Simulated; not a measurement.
**Question.** SiNi₃ (Cu3Au type, Pm-3m) is relaxed with HSE06 (plane waves, PAW). What lattice parameters of the conventional cell result?

**Answer.** a = 3.461 Å.

**Question.** Is it a metal or does it have a gap at this level?

**Answer.** No gap at this level.

Measured, for comparison: a (Å) 3.510 [temperature not stated; as given in Metallic Nickel Silicides: Experiments and Theory for NiSi and First Principles Calculations for Other Phases, arXiv:1602.05840] against 3.461. The calculation is for a static lattice.

Symmetry was held in the HSE06 relaxation. It was run without spin polarisation, so a magnetic state was not tried at this level. The hybrid run found no gap, on a coarse k-mesh.

Potentials: the later of the program's two PAW sets.
